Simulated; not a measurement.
With r²SCAN in a plane-wave PAW code, YGa2 in the hexagonal phase (P6/mmm; Y on 1a, Ga on 2d) relaxes to a = 4.173 Å, c = 4.144 Å. Its formation energy from the elements is -0.79 eV/atom, with no fitted shifts.

Electronic character: metallic (no gap).

Measured, for comparison: ΔH_f (eV/atom) -0.71 [room temperature; 298 K; as given in Amanda Wang, Ryan Kingsbury, Matthew McDermott et al., Scientific Reports (2021), doi:10.1038/s41598-021-94550-5] against -0.79. The calculation is for a static lattice.

The workflow started from a Materials Project entry (that database holds measured and hypothetical structures alike); the Crystallography Open Database files this formula in space group No. 191, but the cells were not matched. Its standing as an ambient phase is unchecked. Symmetry was held in the r²SCAN relaxation; its stability against distortions is not shown here. No spin polarisation was allowed. Axis ratios of metals converge slowly with the k-mesh, so a and c are less sure than the volume. The references are the lowest solids computed at this level, not always the standard phases. Scalar-relativistic: spin–orbit coupling is off unless named, which matters more the heavier the elements.

Potentials: the later of the program's two PAW sets.
